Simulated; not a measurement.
According to PBE in a plane-wave PAW code, Ta₂C in the trigonal phase (P-3m1; Ta on 2d, C on 1a) relaxes to a = 3.121 Å, c = 4.962 Å. C has 6 nearest neighbours from 2.20 Å (octahedral). Its formation energy from the elements is -0.62 eV/atom, with no fitted shifts.

Electronic character: metallic (no gap).

Measured, for comparison: ΔH_f (eV/atom) -0.72 [room temperature; 298 K; as given in Amanda Wang, Ryan Kingsbury, Matthew McDermott et al., Scientific Reports (2021), doi:10.1038/s41598-021-94550-5] against -0.62. The calculation is for a static lattice.

The workflow started from a Materials Project entry (that database holds measured and hypothetical structures alike); the Crystallography Open Database files this formula in space group No. 164, but the cells were not matched. Whether it is the stable phase at ambient conditions was not checked. The cell was relaxed with PBE under the symmetry of its start; its stability against distortions is not shown here. The run is not spin-polarised. The references are the lowest solids computed at this level, not always the standard phases. Spin–orbit coupling is left out wherever it is not named.

Potentials: the later of the program's two PAW sets.
